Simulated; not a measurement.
# AlH4+ (singlet): correlated methods under varied settings at distance H2–H3 = 2.596 Å

Aim: run AlH4+ (singlet) at one geometry under a spread of methods and options, and see what each costs and gives.

The runs use an electronic-structure code, Gaussian basis; the settings change from run to run.

52 further runs of the same task are left out: 33 for a known fault of the program, 1 for a mislabelled method, 13 that didn't finish, 5 set aside as unsound or not needed.

### Step 1. The geometry

The geometry derives from a PBE0/def2-TZVP stationary point (not a proven minimum). One bond is set to the value named and the two fragments are kept rigid.

5 atoms, charge 1, spin multiplicity 1.

Atoms are counted from 1 here; the program's logs count them from 0.

Bond lengths: Al1–H4 1.552 Å, Al1–H5 1.552 Å. Angles: H4–Al1–H5 164.0°.

### Step 2. MRCISD+Q(2,6)/cc-pVDZ

The input, in.yaml:

```yaml
crystal:
  periodic: [false, false, false]
  atoms:
    - {symbol: Al, position_ang: [0.000000, -0.059359, -0.118619]}
    - {symbol: H, position_ang: [0.000001, -0.444152, 1.922431]}
    - {symbol: H, position_ang: [-0.000001, 2.151848, 1.922431]}
    - {symbol: H, position_ang: [-0.000001, 1.477576, -0.334770]}
    - {symbol: H, position_ang: [0.000001, -1.596294, -0.334771]}
basis:
  gaussian: {orbitals: cc-pVDZ}
total_charge: 1
correlation: {method: fic_mrcisd_q, electrons: outside_noble_gas, active_space: {window: {electrons: 2, orbitals: 6}}}
```

The run is started by

```
$ dft run in.yaml --threads 1 --pin off --events-out ev --progress --plain --max-ram 2393MiB
```

Standard output, shortened:

```text
Functional definition: HF
  name "HF"
  cite "Fock, Z. Phys. 61, 126 (1930) doi:10.1007/BF01340294"
  parent pbe
[...]
352 factors; integrals over basis functions are off by at most 1.5e-3 eV
[...]
mean field -6630.67084240 eV, -243.6726590282 hartree, gradient 2.1e-6 eV, S^2 0.000000; 1 other end points of the search recorded, 0 dependent functions left out; unrestricted orbitals would lower it
reference -6630.67084240 eV, -243.6726590282 hartree; 8, 8 occupied and 30, 30 virtual orbitals, 352 factors
state -6633.63071531 eV, -243.7814323512 hartree
contracted CI cycle   1: correlation 0.00000000 eV, 0.0000000000 hartree, residual 9.87e0 eV
contracted CI cycle   2: correlation -1.83883567 eV, -0.0675759643 hartree, residual 2.06e0 eV
contracted CI cycle   3: correlation -1.92283676 eV, -0.0706629477 hartree, residual 7.49e-1 eV
contracted CI cycle   4: correlation -1.93460030 eV, -0.0710952495 hartree, residual 3.33e-1 eV
contracted CI cycle   5: correlation -1.93700029 eV, -0.0711834478 hartree, residual 1.35e-1 eV
contracted CI cycle   6: correlation -1.93740106 eV, -0.0711981756 hartree, residual 6.10e-2 eV
contracted CI cycle   7: correlation -1.93748316 eV, -0.0712011929 hartree, residual 2.71e-2 eV
contracted CI cycle   8: correlation -1.93749793 eV, -0.0712017357 hartree, residual 1.25e-2 eV
contracted CI cycle   9: correlation -1.93750114 eV, -0.0712018536 hartree, residual 5.34e-3 eV
contracted CI cycle  10: correlation -1.93750169 eV, -0.0712018737 hartree, residual 2.03e-3 eV
contracted CI cycle  11: correlation -1.93750178 eV, -0.0712018771 hartree, residual 9.28e-4 eV
state -6633.63071531 eV, -243.7814323512 hartree; corrected -6635.67307850 eV, -243.8564878143 hartree
WARN: 2 active orbitals are nearly empty or full. The corrections depend on them more than the energy does, and are more stable in an active space without them
Total energy: -6635.67307850 eV, -243.8564878143 hartree
```

Run time: 2.8 s. Hardware: 1 thread of Arm Neoverse V1, shared host.

From the report: 26 determinants; active occupations 1.33, 0.67, 0.00, 0.00, 0.00, 0.00. The report marks this result as in doubt.

### Step 3. MRCISD+Q(4,4)/def2-SVP

Edit in.yaml of step 2 so:

```diff
@@ -9,4 +9,5 @@
 basis:
-  gaussian: {orbitals: cc-pVDZ}
+  gaussian: {orbitals: def2-SVP, point_charges: [{charge: -0.50, position_ang: [2.898, -0.195, 0.291]}]}
 total_charge: 1
-correlation: {method: fic_mrcisd_q, electrons: outside_noble_gas, active_space: {window: {electrons: 2, orbitals: 6}}}
+correlation: {method: fic_mrcisd_q, electrons: outside_noble_gas, active_space: {window: {electrons: 4, orbitals: 4}, states: [{multiplicity: 1, weights: [1, 0.5, 0.5, 1]}], root: 2}}
+scf: {lower_state_search: off}
```

Launched as before.

Standard output, shortened:

```text
Functional definition: HF
  name "HF"
  cite "Fock, Z. Phys. 61, 126 (1930) doi:10.1007/BF01340294"
  parent pbe
[...]
631 factors; integrals over basis functions are off by at most 2.4e-7 eV
[...]
mean field -6630.96106494 eV, -243.6833245099 hartree, gradient 1.2e-6 eV, S^2 0.000000; 0 other end points of the search recorded, 0 dependent functions left out
reference -6630.96106494 eV, -243.6833245099 hartree; 8, 8 occupied and 30, 30 virtual orbitals, 631 factors
state -6633.74339833 eV, -243.7855733759 hartree
state -6628.96502007 eV, -243.6099712136 hartree
state -6627.72597996 eV, -243.5644373295 hartree
state -6627.12706925 eV, -243.5424277667 hartree
contracted CI cycle   1: correlation 0.00000000 eV, 0.0000000000 hartree, residual 1.04e1 eV
contracted CI cycle   2: correlation -2.07410465 eV, -0.0762219400 hartree, residual 2.14e0 eV
[...]
contracted CI cycle  12: correlation -2.23844231 eV, -0.0822612375 hartree, residual 9.30e-3 eV
contracted CI cycle  13: correlation -2.23844654 eV, -0.0822613932 hartree, residual 6.82e-3 eV
contracted CI cycle  14: correlation -2.23844931 eV, -0.0822614950 hartree, residual 5.88e-3 eV
contracted CI cycle  15: correlation -2.23845114 eV, -0.0822615620 hartree, residual 4.76e-3 eV
contracted CI cycle  16: correlation -2.23845219 eV, -0.0822616007 hartree, residual 3.20e-3 eV
contracted CI cycle  17: correlation -2.23845262 eV, -0.0822616164 hartree, residual 1.90e-3 eV
contracted CI cycle  18: correlation -2.23845275 eV, -0.0822616215 hartree, residual 1.13e-3 eV
contracted CI cycle  19: correlation -2.23845280 eV, -0.0822616231 hartree, residual 5.39e-4 eV
state -6627.12706925 eV, -243.5424277667 hartree; corrected -6629.78191821 eV, -243.6399916665 hartree
Total energy: -6631.64412494 eV, -243.7084265017 hartree
Checks for a lower state left out: stability, starts, cluster_reference, orbital_swaps, neighbouring_geometries, increment
```

It took 1.3 s on 1 thread of Arm Neoverse V1, shared host.

From the report: 36 determinants; active occupations (of the averaged states) 1.57, 1.30, 0.81, 0.33.

### Step 4. CCSD on UHF/cc-pVDZ

The input, in.yaml:

```yaml
crystal:
  periodic: [false, false, false]
  atoms:
    - {symbol: Al, position_ang: [0.000000, -0.059359, -0.118619]}
    - {symbol: H, position_ang: [0.000001, -0.444152, 1.922431]}
    - {symbol: H, position_ang: [-0.000001, 2.151848, 1.922431]}
    - {symbol: H, position_ang: [-0.000001, 1.477576, -0.334770]}
    - {symbol: H, position_ang: [0.000001, -1.596294, -0.334771]}
basis:
  gaussian: {orbitals: cc-pVDZ}
total_charge: 1
magnetization: {spin_polarized: true, initial_magnetization: 0}
correlation: {method: ccsd, electrons: valence}
```

Launched as before.

Standard output, shortened:

```text
Functional definition: HF
  name "HF"
  cite "Fock, Z. Phys. 61, 126 (1930) doi:10.1007/BF01340294"
  parent pbe
[...]
352 factors; integrals over basis functions are off by at most 1.5e-3 eV
[...]
mean field -6633.54696386 eV, -243.7783545421 hartree, gradient 1.8e-6 eV, S^2 0.981464; 5 other end points of the search recorded, 0 dependent functions left out
determinant -6633.54696386 eV, -243.7783545421 hartree, with singles and doubles -6635.53687956 eV, -243.8514825952 hartree
determinant -6630.67084240 eV, -243.6726590282 hartree, with singles and doubles -6635.11719911 eV, -243.8360596234 hartree
5 core orbitals not correlated: weight in the atoms' cores, before any rotation towards them, 1.000 or more for the frozen orbitals, at most 0.000 for the correlated occupied ones
reference -6633.54696386 eV, -243.7783545421 hartree; 3, 3 occupied and 30, 30 virtual orbitals, 352 factors
second order -1.45921964 eV of doubles, -0.00000000 eV of singles
cycle   1  -1.97045937 eV  change   -9.2e-2 eV  update   1.5e-2
[...]
cycle  17  -2.00574529 eV  change   -2.3e-6 eV  update   6.2e-6
Total energy: -6635.55270915 eV, -243.8520643220 hartree
```

It took 0.93 s on 1 thread of Arm Neoverse V1, shared host.

From the report: ⟨S²⟩ of the determinant 0.981 (pure singlet: 0.00); correlation -2.0057 eV; T1 0.032; largest double amplitude 0.12. The determinant is far from a pure spin state, so its energy mixes those of several spin states (harmless only where they are near-degenerate, as at dissociation).

### Step 5. CCSDT(Q)/cc-pVDZ

Edit in.yaml of step 4 so:

```diff
@@ -11,3 +11,5 @@
 total_charge: 1
-magnetization: {spin_polarized: true, initial_magnetization: 0}
-correlation: {method: ccsd, electrons: valence}
+magnetization: {spin_polarized: false}
+hamiltonian: {xc: {name: PBE}, pseudopotentials: {relativity: none}}
+correlation: {method: ccsdt_q, electrons: outside_noble_gas}
+output: {forces: true}
```

Same command.

Standard output, shortened:

```text
Functional definition: PBE
  name "PBE"
  cite "Perdew, Burke & Ernzerhof, Phys. Rev. Lett. 77, 3865 (1996) doi:10.1103/PhysRevLett.77.3865"
  parent pbe
[...]
708 factors; integrals over basis functions are off by at most 2.6e-7 eV
[...]
mean field -6643.45642858 eV, -244.1425206537 hartree, gradient 9.5e-7 eV, S^2 0.000000; 3 other end points of the search recorded, 0 dependent functions left out; unrestricted orbitals would lower it
unrestricted determinant -6633.54700862 eV, -243.7783561871 hartree, S^2 0.9815
5 core orbitals not correlated: weight in the atoms' cores, before any rotation towards them, 1.000 or more for the frozen orbitals, at most 0.000 for the correlated occupied ones
reference -6630.09573579 eV, -243.6515242500 hartree; 3, 3 occupied and 30, 30 virtual orbitals, 708 factors
second order -3.57562496 eV of doubles, -0.42238795 eV of singles
cycle   1  -3.89236924 eV  change   -8.7e-1 eV  update   1.3e-1
[...]
cycle  23  -5.48688838 eV  change   -1.5e-7 eV  update   1.7e-7
perturbative correction -0.00394863 eV, -0.0001451095 hartree
WARN: these amplitudes may be one of several solutions (largest doubles amplitude 0.69, level shift 4.53 eV)
[...]
Total energy: -6635.58657280 eV, -243.8533087883 hartree
Atom 0 at     0.000000    -0.059359    -0.118619 Å, force    -0.000000     0.373962     0.012138 eV/Å
Atom 1 at     0.000001    -0.444152     1.922431 Å, force    -0.000000     0.329602     0.018875 eV/Å
Atom 2 at    -0.000001     2.151848     1.922431 Å, force     0.000000    -0.417478     0.150366 eV/Å
Atom 3 at    -0.000001     1.477576    -0.334770 Å, force    -0.000000    -0.041491    -0.234726 eV/Å
Atom 4 at     0.000001    -1.596294    -0.334771 Å, force     0.000000    -0.244595     0.053347 eV/Å
Dipole moment:     0.000000    -0.085164     0.146054 e Å
```

It took 19 s on 1 thread of Arm Neoverse V1, shared host; peak memory 0.3 GiB.

From the report: correlation -5.4908 eV; T1 0.099; largest double amplitude 0.69. The orbitals are Kohn-Sham ones, so correlation energy and T1 don't compare with those on Hartree-Fock orbitals. The report flags that the cluster equations may have other roots.

### Step 6. CCSDT(Q)/B on UHF/cc-pVDZ

Edit in.yaml of step 5 so:

```diff
@@ -11,5 +11,5 @@
 total_charge: 1
-magnetization: {spin_polarized: false}
-hamiltonian: {xc: {name: PBE}, pseudopotentials: {relativity: none}}
-correlation: {method: ccsdt_q, electrons: outside_noble_gas}
+magnetization: {spin_polarized: true, initial_magnetization: 0}
+correlation: {method: ccsdt_q_b, electrons: valence, diis_vectors: 2}
+scf: {lower_state_search: light}
 output: {forces: true}
```

Same command.

Standard output, shortened:

```text
Functional definition: HF
  name "HF"
  cite "Fock, Z. Phys. 61, 126 (1930) doi:10.1007/BF01340294"
  parent pbe
[...]
708 factors; integrals over basis functions are off by at most 2.6e-7 eV
[...]
mean field -6633.54700862 eV, -243.7783561871 hartree, gradient 1.8e-6 eV, S^2 0.981464; 5 other end points of the search recorded, 0 dependent functions left out
determinant -6633.54700862 eV, -243.7783561871 hartree, with singles and doubles -6635.53693790 eV, -243.8514847393 hartree
determinant -6630.67087305 eV, -243.6726601546 hartree, with singles and doubles -6635.11725215 eV, -243.8360615725 hartree
5 core orbitals not correlated: weight in the atoms' cores, before any rotation towards them, 1.000 or more for the frozen orbitals, at most 0.000 for the correlated occupied ones
reference -6633.54700862 eV, -243.7783561871 hartree; 3, 3 occupied and 30, 30 virtual orbitals, 708 factors
second order -1.45925520 eV of doubles, -0.00000000 eV of singles
cycle   1  -1.80543522 eV  change   -3.5e-1 eV  update   5.0e-2
[...]
cycle  13  -2.09735014 eV  change   -6.1e-7 eV  update   1.6e-7
perturbative correction -0.00716687 eV, -0.0002633776 hartree
[...]
Total energy: -6635.65152562 eV, -243.8556957606 hartree
Atom 0 at     0.000000    -0.059359    -0.118619 Å, force    -0.000000     0.376571     0.008889 eV/Å
Atom 1 at     0.000001    -0.444152     1.922431 Å, force    -0.000000     0.332665     0.019833 eV/Å
Atom 2 at    -0.000001     2.151848     1.922431 Å, force     0.000000    -0.420954     0.152965 eV/Å
Atom 3 at    -0.000001     1.477576    -0.334770 Å, force    -0.000000    -0.049599    -0.236750 eV/Å
Atom 4 at     0.000001    -1.596294    -0.334771 Å, force     0.000000    -0.238683     0.055063 eV/Å
Dipole moment:     0.000000    -0.082586     0.150092 e Å
```

Run time: 73 s. Hardware: 1 thread of Arm Neoverse V1, shared host; peak memory 0.57 GiB.

From the report: ⟨S²⟩ of the determinant 0.981 (pure singlet: 0.00); correlation -2.1045 eV; T1 0.071; largest double amplitude 0.37. The determinant is far from a pure spin state, so its energy mixes those of several spin states (harmless only where they are near-degenerate, as at dissociation).

### Step 7. The runs in one table

Where basis and cores are those of an earlier FCI/cc-pVDZ run (-6635.6526 eV), and the state is the same kind, the miss against it is given. † marks a result that the program doubts.

```csv
level,correlated,functions,energy (eV),from FCI (meV),time
"MRCISD+Q(2,6)/cc-pVDZ †",outside noble gas,38,-6635.6731,-20.4,2.8 s
"MRCISD+Q(4,4)/def2-SVP (excited root 2 of an average, beside a point charge)",outside noble gas,38,-6631.6441,,1.3 s
CCSD on UHF/cc-pVDZ,valence,38,-6635.5527,99.9,0.93 s
CCSDT(Q)/cc-pVDZ (on PBE orbitals) †,outside noble gas,38,-6635.5866,,19 s
CCSDT(Q)/B on UHF/cc-pVDZ,valence,38,-6635.6515,1.1,73 s
```

### Step 8. Summary of results

| quantity | value |
| --- | --- |
| runs | 5 |
| quickest | CCSD on UHF/cc-pVDZ, 0.93 s |
| slowest | CCSDT(Q)/B on UHF/cc-pVDZ, 73 s |

Total energies in different bases, with other cores or another treatment of relativity can't be set against each other. CCSDT(Q)/B on UHF/cc-pVDZ took 78 times as long as CCSD on UHF/cc-pVDZ; the jobs differ in more than the method. Among the correlated runs with a miss given, it spans -20 to +100 meV.
